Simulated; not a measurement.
Results of LC-ωPBE (plane waves, PAW) for antifluorite Mg₂Si.

Total energies, extrapolated to zero smearing (they compare only within this program, potentials and cutoff):

```
system                       energy (eV/atom)
---------------------------  ----------------
antifluorite Mg₂Si, relaxed        -1495.9172
hcp Mg                             -1924.8780
diamond-structure Si                -637.0820
```

Task: Work out the enthalpy of formation per atom.

Result: ΔH_f ≈ ΔE = -1495.9172 − [2 × (-1924.8780) + 1 × (-637.0820)]/3 = -0.305 eV/atom (0 K, no vibrations). The reference value is -0.269 eV/atom (measured, 298 K, copied from a table, unchecked, no zero-point or thermal correction; as tabulated in Wang et al. (2021), doi:10.1038/s41598-021-94550-5), a difference of -0.036 eV/atom.

The PAW data were made under PBE.

The program is a quantum-chemistry and plane-wave code.
